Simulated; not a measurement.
# NaPH₂ (triplet): CAM-B3LYP, wB97X-V, wB97M-V over a scan of the scale of all distances, 6-31G, part 3 of 3

Gaussian basis; 6-31G, all electrons in the functionals. Earlier steps stand in the parts before.

**23. wB97M-V, 1.737**

File in.yaml:

```yaml
crystal:
  periodic: [false, false, false]
  atoms:
    - {symbol: P, position_ang: [0.000000, 0.074843, 2.580381]}
    - {symbol: Na, position_ang: [0.000000, -0.024312, -3.828329]}
    - {symbol: H, position_ang: [0.000000, 0.610363, 5.001935]}
    - {symbol: H, position_ang: [0.000000, -2.355724, 3.022632]}
basis:
  gaussian: {orbitals: 6-31G}
magnetization: {spin_polarized: true, initial_magnetization: 2}
hamiltonian: {xc: {name: wB97M-V}}
output: {orbitals: {seedname: orbitals}}
```

Started as:

```bash
dft run in.yaml --threads 1 --pin off --events-out ev --progress --plain --max-ram 2393MiB
```

The log of the run:

```text
Functional definition: wB97M-V
  name "wB97M-V"
  cite "Mardirossian & Head-Gordon, J. Chem. Phys. 144, 214110 (2016) doi:10.1063/1.4952647"
  cite "Becke, J. Chem. Phys. 107, 8554 (1997) doi:10.1063/1.475007"
  cite "Vydrov & Van Voorhis, J. Chem. Phys. 133, 244103 (2010) doi:10.1063/1.3521275"
  # Of w^i u^j: cxij and so on, Table III.
  parameter omega = 0.3/bohr
  parameter cx = 0.15
  parameter cx01 = 1.007
  parameter cx10 = 0.259
  parameter css00 = 0.443
  parameter css04 = -1.437
  parameter css10 = -4.535
  parameter css20 = -3.390
  parameter css43 = 4.278
  parameter cos00 = 1.000
  parameter cos10 = 1.358
  parameter cos20 = 2.924
  parameter cos21 = -8.812
  parameter cos60 = -1.390
  parameter cos61 = 9.142
  parameter b = 6.0
  parameter c = 0.01
  gx(w, u) = 1 - cx + cx01*u + cx10*w
  gss(w, u) = css00 + css04*u^4 + css10*w + css20*w^2 + css43*w^4*u^3
  gos(w, u) = cos00 + cos10*w + (cos20 + cos21*u)*w^2 + (cos60 + cos61*u)*w^6
  exchange = spin_sum(e_x_unif_sr(omega)*gx(b97_w, b97_u_x)) + cx*exact_x_sr(omega) + exact_x_lr(omega)
  correlation = spin_sum(e_c_pw_mod_same_spin*gss(b97_w, b97_u_same))
      + integral(e_c_pw_mod_opposite_spin*gos(b97_w_opposite, b97_u_opposite)) + vv10(b, c)
336 factors; integrals over basis functions are off by at most 3.6e-4 eV
160 factors; integrals over basis functions are off by at most 3.8e-5 eV
mean field evaluation 1: about -13724.5480 eV, gradient 6.0e0 eV
mean field evaluation 2: about -13715.3841 eV, gradient 1.4e1 eV
mean field evaluation 4: about -13726.1926 eV, gradient 2.2e0 eV
mean field evaluation 8: about -13727.0579 eV, gradient 1.4e0 eV
mean field evaluation 16: about -13727.7234 eV, gradient 1.0e-3 eV
mean field evaluation 32: about -13727.7234 eV, gradient 2.0e-3 eV
mean field evaluation 64: about -13722.6599 eV, gradient 7.8e0 eV
mean field -13727.72342063 eV, -504.4845307232 hartree, gradient 2.1e-5 eV, S^2 3.108071; 4 other end points of the search recorded, 0 dependent functions left out
reference -13727.72347144 eV, -504.4845325901 hartree; 15, 13 occupied and 15, 17 virtual orbitals, 336 factors
Total energy: -13727.72347144 eV, -504.4845325901 hartree
```

Wall time 7.5 s (1 thread of AMD EPYC 9B45, shared host); peak memory 0.26 GiB.

From the report: ⟨S²⟩ of the determinant 3.108 (pure triplet: 2.00). The determinant is far from a pure spin state, so its energy mixes those of several spin states (harmless only where they are near-degenerate, as at dissociation).

From 1.000: +115.1 kcal/mol.

**24. wB97M-V, 2.018**

File in.yaml:

```yaml
crystal:
  periodic: [false, false, false]
  atoms:
    - {symbol: P, position_ang: [0.000000, 0.086950, 2.997818]}
    - {symbol: Na, position_ang: [0.000000, -0.028245, -4.447650]}
    - {symbol: H, position_ang: [0.000000, 0.709103, 5.811114]}
    - {symbol: H, position_ang: [0.000000, -2.736817, 3.511613]}
basis:
  gaussian: {orbitals: 6-31G}
magnetization: {spin_polarized: true, initial_magnetization: 2}
hamiltonian: {xc: {name: wB97M-V}}
output: {forces: true, orbitals: {seedname: orbitals}}
```

The command is unchanged.

The log of the run:

```text
Functional definition: wB97M-V
  name "wB97M-V"
  cite "Mardirossian & Head-Gordon, J. Chem. Phys. 144, 214110 (2016) doi:10.1063/1.4952647"
  cite "Becke, J. Chem. Phys. 107, 8554 (1997) doi:10.1063/1.475007"
  cite "Vydrov & Van Voorhis, J. Chem. Phys. 133, 244103 (2010) doi:10.1063/1.3521275"
  # Of w^i u^j: cxij and so on, Table III.
  parameter omega = 0.3/bohr
  parameter cx = 0.15
  parameter cx01 = 1.007
  parameter cx10 = 0.259
  parameter css00 = 0.443
  parameter css04 = -1.437
  parameter css10 = -4.535
  parameter css20 = -3.390
  parameter css43 = 4.278
  parameter cos00 = 1.000
  parameter cos10 = 1.358
  parameter cos20 = 2.924
  parameter cos21 = -8.812
  parameter cos60 = -1.390
  parameter cos61 = 9.142
  parameter b = 6.0
  parameter c = 0.01
  gx(w, u) = 1 - cx + cx01*u + cx10*w
  gss(w, u) = css00 + css04*u^4 + css10*w + css20*w^2 + css43*w^4*u^3
  gos(w, u) = cos00 + cos10*w + (cos20 + cos21*u)*w^2 + (cos60 + cos61*u)*w^6
  exchange = spin_sum(e_x_unif_sr(omega)*gx(b97_w, b97_u_x)) + cx*exact_x_sr(omega) + exact_x_lr(omega)
  correlation = spin_sum(e_c_pw_mod_same_spin*gss(b97_w, b97_u_same))
      + integral(e_c_pw_mod_opposite_spin*gos(b97_w_opposite, b97_u_opposite)) + vv10(b, c)
340 factors; integrals over basis functions are off by at most 2.6e-4 eV
160 factors; integrals over basis functions are off by at most 4.0e-5 eV
mean field evaluation 1: about -13723.1777 eV, gradient 5.1e0 eV
mean field evaluation 2: about -13713.8796 eV, gradient 1.1e1 eV
mean field evaluation 4: about -13723.5606 eV, gradient 2.7e0 eV
mean field evaluation 8: about -13723.5658 eV, gradient 2.7e0 eV
mean field evaluation 16: about -13726.7066 eV, gradient 3.6e-2 eV
mean field evaluation 32: about -13727.0392 eV, gradient 1.3e-3 eV
mean field evaluation 64: about -13726.7065 eV, gradient 1.3e-1 eV
mean field -13727.03920257 eV, -504.4593861731 hartree, gradient 7.1e-5 eV, S^2 3.707195; 6 other end points of the search recorded, 0 dependent functions left out
the calculation of the forces begins
reference -13727.03925504 eV, -504.4593881013 hartree; 15, 13 occupied and 15, 17 virtual orbitals, 340 factors
Total energy: -13727.03925504 eV, -504.4593881013 hartree
Atom 0 at     0.000000     0.086950     2.997818 Å, force     0.000000    -0.361429     0.522660 eV/Å
Atom 1 at     0.000000    -0.028245    -4.447650 Å, force     0.000000    -0.000051     0.002374 eV/Å
Atom 2 at     0.000000     0.709103     5.811114 Å, force    -0.000000    -0.101063    -0.443593 eV/Å
Atom 3 at     0.000000    -2.736817     3.511613 Å, force    -0.000000     0.462543    -0.081441 eV/Å
Dipole moment:    -0.000000     0.006873    -0.010127 e Å
```

It took 9 s on 1 thread of AMD EPYC 9B45, shared host; peak memory 0.26 GiB.

From the report: ⟨S²⟩ of the determinant 3.707 (pure triplet: 2.00). The determinant is far from a pure spin state, so its energy mixes those of several spin states (harmless only where they are near-degenerate, as at dissociation).

From 1.000: +130.8 kcal/mol.

**25. wB97M-V, 2.426**

File in.yaml:

```yaml
crystal:
  periodic: [false, false, false]
  atoms:
    - {symbol: P, position_ang: [0.000000, 0.104530, 3.603918]}
    - {symbol: Na, position_ang: [0.000000, -0.033956, -5.346877]}
    - {symbol: H, position_ang: [0.000000, 0.852470, 6.986007]}
    - {symbol: H, position_ang: [0.000000, -3.290148, 4.221592]}
basis:
  gaussian: {orbitals: 6-31G}
magnetization: {spin_polarized: true, initial_magnetization: 2}
hamiltonian: {xc: {name: wB97M-V}}
output: {forces: true, orbitals: {seedname: orbitals}}
```

Launched as before.

The log of the run:

```text
Functional definition: wB97M-V
  name "wB97M-V"
  cite "Mardirossian & Head-Gordon, J. Chem. Phys. 144, 214110 (2016) doi:10.1063/1.4952647"
  cite "Becke, J. Chem. Phys. 107, 8554 (1997) doi:10.1063/1.475007"
  cite "Vydrov & Van Voorhis, J. Chem. Phys. 133, 244103 (2010) doi:10.1063/1.3521275"
  # Of w^i u^j: cxij and so on, Table III.
  parameter omega = 0.3/bohr
  parameter cx = 0.15
  parameter cx01 = 1.007
  parameter cx10 = 0.259
  parameter css00 = 0.443
  parameter css04 = -1.437
  parameter css10 = -4.535
  parameter css20 = -3.390
  parameter css43 = 4.278
  parameter cos00 = 1.000
  parameter cos10 = 1.358
  parameter cos20 = 2.924
  parameter cos21 = -8.812
  parameter cos60 = -1.390
  parameter cos61 = 9.142
  parameter b = 6.0
  parameter c = 0.01
  gx(w, u) = 1 - cx + cx01*u + cx10*w
  gss(w, u) = css00 + css04*u^4 + css10*w + css20*w^2 + css43*w^4*u^3
  gos(w, u) = cos00 + cos10*w + (cos20 + cos21*u)*w^2 + (cos60 + cos61*u)*w^6
  exchange = spin_sum(e_x_unif_sr(omega)*gx(b97_w, b97_u_x)) + cx*exact_x_sr(omega) + exact_x_lr(omega)
  correlation = spin_sum(e_c_pw_mod_same_spin*gss(b97_w, b97_u_same))
      + integral(e_c_pw_mod_opposite_spin*gos(b97_w_opposite, b97_u_opposite)) + vv10(b, c)
338 factors; integrals over basis functions are off by at most 2.1e-4 eV
160 factors; integrals over basis functions are off by at most 4.1e-5 eV
mean field evaluation 1: about -13721.3230 eV, gradient 6.5e0 eV
mean field evaluation 2: about -13712.1549 eV, gradient 7.4e0 eV
mean field evaluation 4: about -13720.6527 eV, gradient 7.4e0 eV
mean field evaluation 8: about -13725.7790 eV, gradient 6.1e-1 eV
mean field evaluation 16: about -13725.8123 eV, gradient 7.1e-2 eV
mean field evaluation 32: about -13726.7423 eV, gradient 1.2e0 eV
mean field evaluation 64: about -13726.7118 eV, gradient 1.3e-6 eV
mean field -13726.77514181 eV, -504.4496821191 hartree, gradient 1.5e-6 eV, S^2 3.948096; 6 other end points of the search recorded, 0 dependent functions left out
the calculation of the forces begins
reference -13726.77519856 eV, -504.4496842046 hartree; 15, 13 occupied and 15, 17 virtual orbitals, 338 factors
Total energy: -13726.77519856 eV, -504.4496842046 hartree
Atom 0 at     0.000000     0.104530     3.603918 Å, force    -0.000000    -0.067283     0.096077 eV/Å
Atom 1 at     0.000000    -0.033956    -5.346877 Å, force     0.000000     0.000002     0.000653 eV/Å
Atom 2 at     0.000000     0.852470     6.986007 Å, force     0.000000    -0.018409    -0.081502 eV/Å
Atom 3 at     0.000000    -3.290148     4.221592 Å, force     0.000000     0.085690    -0.015229 eV/Å
Dipole moment:    -0.000000    -0.007855     0.012037 e Å
```

Wall time 17 s (1 thread of AMD EPYC 9B45, shared host); peak memory 0.26 GiB.

From the report: ⟨S²⟩ of the determinant 3.948 (pure triplet: 2.00). The determinant is far from a pure spin state, so its energy mixes those of several spin states (harmless only where they are near-degenerate, as at dissociation).

From 1.000: +136.9 kcal/mol.

**26. The comparison**

The yardstick is full CI for this spin, exact in this basis with these frozen cores. It comes from earlier runs at the same points. Energies in kcal/mol, counted from 1.000; blanks weren't run or aren't comparable.

| level | 0.885 | 1.000 | 1.113 | 1.277 | 1.511 | 1.737 | 2.018 | 2.426 |
| --- | --- | --- | --- | --- | --- | --- | --- | --- |
| FCI | 23.7 | 0.0 | 3.3 | 25.3 | 61.3 | 86.9 | 102.6 | 108.7 |
| CAM-B3LYP | 21.5 | 0.0 | 5.9 | 33.8 | 81.6 | 111.0 | 126.9 | 134.4 |
| wB97X-V | 21.4 | 0.0 | 6.4 | 35.5 | 86.2 | 116.5 | 130.8 | 136.4 |
| wB97M-V | 21.5 | 0.0 | 5.9 | 33.7 | 82.7 | 115.1 | 130.8 | 136.9 |

Largest miss and mean time a point (FCI took 55 s a point; shared hosts):

| level | largest miss (kcal/mol) | where | time a point |
| --- | --- | --- | --- |
| CAM-B3LYP | +25.7 | 2.426 | 1.8 s |
| wB97X-V | +29.6 | 1.737 | 5.9 s |
| wB97M-V | +28.3 | 2.426 | 6.3 s |

**27. Outcome**

What follows sums up all 3 parts.

| quantity | value |
| --- | --- |
| span of the FCI curve | 108.7 kcal/mol |
| largest miss, CAM-B3LYP | +25.7 kcal/mol (2.426) |
| largest miss, wB97X-V | +29.6 kcal/mol (1.737) |
| largest miss, wB97M-V | +28.3 kcal/mol (2.426) |

What this shows: Of the functionals, CAM-B3LYP keep the smallest largest miss at the points compared (at most 25.7 kcal/mol) and wB97X-V strays most (29.6 kcal/mol, at 1.737). CAM-B3LYP, wB97X-V, wB97M-V clearly break the spin symmetry at some points (⟨S²⟩ up to 1.96 above the pure value), so energy there is bought with a mixed spin. Functionals and the yardstick converge differently with the basis, so part of each miss in 6-31G is the basis.
